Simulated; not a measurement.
# C₃H₅NO: one molecule under many settings, part 2 of 2

Gaussian basis; the settings change from run to run. The steps go on from the part before.

### 7 wB97X-V/def2-TZVPP

Set apart from the defaults: coordinates scaled by 1.12, high accuracy, the search for lower states set to off.

in.yaml reads:

```yaml
crystal:
  periodic: [false, false, false]
  atoms:
    - {symbol: C, position_ang: [-1.023303, 0.608335, 0.360656]}
    - {symbol: N, position_ang: [-1.064719, -0.776296, 0.646252]}
    - {symbol: C, position_ang: [0.321427, -1.411679, 0.125491]}
    - {symbol: O, position_ang: [1.203881, -0.247694, -0.512663]}
    - {symbol: C, position_ang: [0.392937, 1.097997, -0.390133]}
    - {symbol: H, position_ang: [-1.941971, 1.355007, 0.643956]}
    - {symbol: H, position_ang: [0.093882, -2.275934, -0.717242]}
    - {symbol: H, position_ang: [0.921801, -1.927806, 1.064870]}
    - {symbol: H, position_ang: [0.182127, 1.592343, -1.497504]}
    - {symbol: H, position_ang: [1.006895, 1.928607, 0.279677]}
basis:
  gaussian: {orbitals: def2-TZVPP}
hamiltonian: {xc: {name: wB97X-V}}
accuracy: high
scf: {lower_state_search: off}
```

Started as:

```
> dft run in.yaml --threads 2 --pin off --events-out ev --progress --plain --max-ram 4352MiB
```

The log of the run, shortened:

```text
Functional definition: wB97X-V
  name "wB97X-V"
  cite "Mardirossian & Head-Gordon, Phys. Chem. Chem. Phys. 16, 9904 (2014) doi:10.1039/C3CP54374A"
  cite "Becke, J. Chem. Phys. 107, 8554 (1997) doi:10.1063/1.475007"
  cite "Vydrov & Van Voorhis, J. Chem. Phys. 133, 244103 (2010) doi:10.1063/1.3521275"
[...]
      + integral(e_c_pw_opposite_spin*poly(b97_u_opposite, cos0, cos1)) + vv10(b, c)
[...]
4099 factors; integrals over basis functions are off by at most 6.7e-9 eV
448 factors; integrals over basis functions are off by at most 2.4e-9 eV
[...]
mean field -6725.74840700 eV, -247.1666950811 hartree, gradient 4.3e-8 eV, S^2 0.000000; 0 other end points of the search recorded, 0 dependent functions left out
reference -6725.74840680 eV, -247.1666950741 hartree; 19, 19 occupied and 206, 206 virtual orbitals, 4099 factors
Total energy: -6725.74840680 eV, -247.1666950741 hartree
Checks for a lower state left out: stability, starts, cluster_reference, orbital_swaps, neighbouring_geometries, increment
```

Run time: 26 s. Hardware: 2 threads of AMD EPYC 7B13, shared host; peak memory 1.6 GiB.

### 8 PBE-QIDH/def2-TZVPP

Options: charge +1, multiplicity 2, atoms shaken by 0.15 Å, density fitting with cc-pVTZ-jkfit, a point charge of -1.00 e beside it.

in.yaml reads:

```yaml
crystal:
  periodic: [false, false, false]
  atoms:
    - {symbol: C, position_ang: [-0.907189, 0.670475, 0.142460]}
    - {symbol: N, position_ang: [-0.917869, -0.631290, 0.745474]}
    - {symbol: C, position_ang: [0.322582, -1.177966, -0.024947]}
    - {symbol: O, position_ang: [1.113804, -0.209493, -0.207972]}
    - {symbol: C, position_ang: [0.357631, 0.880260, -0.490338]}
    - {symbol: H, position_ang: [-1.752092, 1.360119, 0.620931]}
    - {symbol: H, position_ang: [-0.026797, -1.965798, -0.776802]}
    - {symbol: H, position_ang: [0.945135, -1.711465, 0.921667]}
    - {symbol: H, position_ang: [0.192420, 1.484743, -1.472626]}
    - {symbol: H, position_ang: [0.705931, 1.583239, 0.050454]}
basis:
  gaussian: {orbitals: def2-TZVPP, fitting: {mean_field: cc-pVTZ-jkfit}, point_charges: [{charge: -1.00, position_ang: [3.767, 0.762, -0.093]}]}
total_charge: 1
magnetization: {spin_polarized: true, initial_magnetization: 1}
hamiltonian: {xc: {name: PBE-QIDH}}
output: {forces: true}
```

Same command.

The log of the run, shortened:

```text
Functional definition: PBE-QIDH
  name "PBE-QIDH"
  cite "Brémond, Sancho-García, Pérez-Jiménez & Adamo, J. Chem. Phys. 141, 031101 (2014) doi:10.1063/1.4890314"
  cite "Perdew, Burke & Ernzerhof, Phys. Rev. Lett. 77, 3865 (1996) doi:10.1103/PhysRevLett.77.3865"
[...]
545 factors; integrals over basis functions are off by at most 6.8e-1 eV
[...]
mean field -6703.19291056 eV, -246.3377958756 hartree, gradient 2.6e-6 eV, S^2 0.772665; 2 other end points of the search recorded, 0 dependent functions left out
5 core orbitals not correlated: weight in the atoms' cores, before any rotation towards them, 1.000 or more for the frozen orbitals, at most 0.000 for the correlated occupied ones
reference -6703.19292132 eV, -246.3377962712 hartree; 14, 13 occupied and 206, 207 virtual orbitals, 545 factors
second order -27.27725232 eV of doubles, -0.00000000 eV of singles
[...]
Atom 0 at    -0.907189     0.670475     0.142460 Å, force    -2.097086    -3.102538     5.269755 eV/Å
Atom 1 at    -0.917869    -0.631290     0.745474 Å, force     1.280796     1.311997    -5.639971 eV/Å
Atom 2 at     0.322582    -1.177966    -0.024947 Å, force    -3.376837    -2.021619     7.999920 eV/Å
Atom 3 at     1.113804    -0.209493    -0.207972 Å, force     2.634660     2.345831    -5.838336 eV/Å
Atom 4 at     0.357631     0.880260    -0.490338 Å, force    -3.523699    -2.621797    -3.292424 eV/Å
Atom 5 at    -1.752092     1.360119     0.620931 Å, force     2.306776    -1.176483    -1.877674 eV/Å
Atom 6 at    -0.026797    -1.965798    -0.776802 Å, force     0.673823     0.657215     0.628777 eV/Å
Atom 7 at     0.945135    -1.711465     0.921667 Å, force    -1.420584    -0.063184    -1.891146 eV/Å
Atom 8 at     0.192420     1.484743    -1.472626 Å, force     1.360245    -1.581032     0.565149 eV/Å
Atom 9 at     0.705931     1.583239     0.050454 Å, force     3.094025     6.305431     4.078811 eV/Å
Dipole moment:     0.382741     0.436032    -0.331784 e Å
```

Wall time 29 s (2 threads of AMD EPYC 7B13, shared host); peak memory 0.97 GiB.

Largest force 8.916 eV/Å, ⟨S²⟩ 0.773.

### 9 PBEsol/STO-3G

Options: multiplicity 3.

in.yaml reads:

```yaml
crystal:
  periodic: [false, false, false]
  atoms:
    - {symbol: C, position_ang: [-0.913663, 0.543156, 0.322014]}
    - {symbol: N, position_ang: [-0.950642, -0.693122, 0.577011]}
    - {symbol: C, position_ang: [0.286989, -1.260428, 0.112046]}
    - {symbol: O, position_ang: [1.074894, -0.221155, -0.457735]}
    - {symbol: C, position_ang: [0.350837, 0.980354, -0.348333]}
    - {symbol: H, position_ang: [-1.733903, 1.209828, 0.574961]}
    - {symbol: H, position_ang: [0.083823, -2.032084, -0.640395]}
    - {symbol: H, position_ang: [0.823037, -1.721256, 0.950776]}
    - {symbol: H, position_ang: [0.162614, 1.421734, -1.337057]}
    - {symbol: H, position_ang: [0.899014, 1.721970, 0.249711]}
basis:
  gaussian: {orbitals: STO-3G}
magnetization: {spin_polarized: true, initial_magnetization: 2}
hamiltonian: {xc: {name: PBEsol}}
```

Same command.

The log of the run:

```text
Functional definition: PBEsol
  name "PBEsol"
  cite "Perdew et al., Phys. Rev. Lett. 100, 136406 (2008) doi:10.1103/PhysRevLett.100.136406"
  cite "Perdew, Burke & Ernzerhof, Phys. Rev. Lett. 77, 3865 (1996) doi:10.1103/PhysRevLett.77.3865"
  parent pbesol
  exchange = pbesol_x
  correlation = pbesol_c
433 factors; integrals over basis functions are off by at most 3.6e-5 eV
mean field evaluation 1: about -6596.8648 eV, gradient 2.8e1 eV
mean field evaluation 2: about -6485.1820 eV, gradient 1.2e2 eV
mean field evaluation 4: about -6602.5366 eV, gradient 9.3e0 eV
mean field evaluation 8: about -6602.5365 eV, gradient 9.3e0 eV
mean field evaluation 16: about -6603.0936 eV, gradient 1.1e-5 eV
mean field evaluation 32: about -6602.7198 eV, gradient 1.1e0 eV
mean field -6603.09364237 eV, -242.6592156195 hartree, gradient 1.1e-5 eV, S^2 2.002891; 4 other end points of the search recorded, 0 dependent functions left out
reference -6603.09366434 eV, -242.6592164270 hartree; 20, 18 occupied and 10, 12 virtual orbitals, 433 factors
Total energy: -6603.09366434 eV, -242.6592164270 hartree
```

It took 1.8 s on 2 threads of AMD EPYC 7B13, shared host.

⟨S²⟩ 2.003.

### 10 r2SCAN0/6-31++G**

This run has D3(BJ) dispersion.

in.yaml, as its differences from that of step 9:

```diff
@@ -14,4 +14,4 @@
 basis:
-  gaussian: {orbitals: STO-3G}
-magnetization: {spin_polarized: true, initial_magnetization: 2}
-hamiltonian: {xc: {name: PBEsol}}
+  gaussian: {orbitals: "6-31++G**"}
+hamiltonian: {xc: {name: r2SCAN0}, dispersion: d3bj}
+output: {forces: true}
```

Same command.

The log of the run, shortened:

```text
Warning: the engine holds no damping parameters fitted to this dispersion correction and functional, so the run takes those fitted to r2scan0 beside the three-body term, which d3bj leaves out (hamiltonian.dispersion, under Limitations)
Functional definition: r2SCAN0
  name "r2SCAN0"
  cite "Bursch, Neugebauer, Ehlert & Grimme, J. Chem. Phys. 156, 134105 (2022) doi:10.1063/5.0086040"
  cite "Furness, Kaplan, Ning, Perdew & Sun, J. Phys. Chem. Lett. 11, 8208 (2020) doi:10.1021/acs.jpclett.0c02405"
  cite "Furness, Kaplan, Ning, Perdew & Sun, J. Phys. Chem. Lett. 11, 9248 (2020) doi:10.1021/acs.jpclett.0c03077"
  parent r2scan
[...]
1130 factors; integrals over basis functions are off by at most 1.1e-3 eV
[...]
mean field -6724.17941717 eV, -247.1090357686 hartree, gradient 2.1e-5 eV, S^2 0.000000; 0 other end points of the search recorded, 0 dependent functions left out
[...]
reference -6724.17944914 eV, -247.1090369435 hartree; 19, 19 occupied and 106, 106 virtual orbitals, 1130 factors
Total energy: -6724.23466026 eV, -247.1110659145 hartree
Atom 0 at    -0.913663     0.543156     0.322014 Å, force    -0.091398     0.197344     0.006434 eV/Å
Atom 1 at    -0.950642    -0.693122     0.577011 Å, force    -0.056003    -0.185565     0.060139 eV/Å
Atom 2 at     0.286989    -1.260428     0.112046 Å, force     0.044294    -0.200756     0.019778 eV/Å
Atom 3 at     1.074894    -0.221155    -0.457735 Å, force    -0.001959    -0.012816     0.003881 eV/Å
Atom 4 at     0.350837     0.980354    -0.348333 Å, force     0.056666     0.247325    -0.074110 eV/Å
Atom 5 at    -1.733903     1.209828     0.574961 Å, force     0.071663    -0.061291    -0.021901 eV/Å
Atom 6 at     0.083823    -2.032084    -0.640395 Å, force     0.021821     0.098597     0.058608 eV/Å
Atom 7 at     0.823037    -1.721256     0.950776 Å, force    -0.043073     0.070693    -0.082327 eV/Å
Atom 8 at     0.162614     1.421734    -1.337057 Å, force     0.027814    -0.064962     0.076629 eV/Å
Atom 9 at     0.899014     1.721970     0.249711 Å, force    -0.029825    -0.088569    -0.047132 eV/Å
Dipole moment:    -0.055175     0.332108    -0.036462 e Å
```

It took 3.7 s on 2 threads of AMD EPYC 7B13, shared host.

Largest force 0.264 eV/Å, dipole 1.63 D.

### 11 The runs in one table

```tsv
level	charge	multiplicity	geometry	functions	energy (eV)	time
SVWN5/6-31G*	-1	2	relaxed, point charge	85	-6666.679	0.9 s
B3LYP5/def2-TZVPP	0	1	shaken	225	-6722.761	4.4 s
HF/aug-cc-pVTZ	0	1	shaken	345	-6688.316	2.3 s
PBE/def2-mTZVPP	0	1	shaken	130	-6722.536	1.2 s
revPBE0/def2-TZVPP	0	1	shaken	225	-6725.132	4.1 s
wB97X-V/def2-TZVPP	0	1	scaled	225	-6725.748	26 s
PBE-QIDH/def2-TZVPP	1	2	shaken, point charge	225	-6712.285	29 s
PBEsol/STO-3G	0	3	relaxed	30	-6603.094	1.8 s
r2SCAN0/6-31++G**	0	1	relaxed	125	-6724.235	3.7 s
```

### 12 Outcome

What follows sums up all 2 parts.

| quantity | value |
| --- | --- |
| runs | 9 |
| quickest | SVWN5/6-31G*, 0.9 s |
| slowest | PBE-QIDH/def2-TZVPP, 29 s |

The runs differ in state or geometry as well as level, so their energies can't be set against each other. Run time spans a factor of 32, from SVWN5/6-31G* to PBE-QIDH/def2-TZVPP. The jobs differ in tasks and options as well as level. 
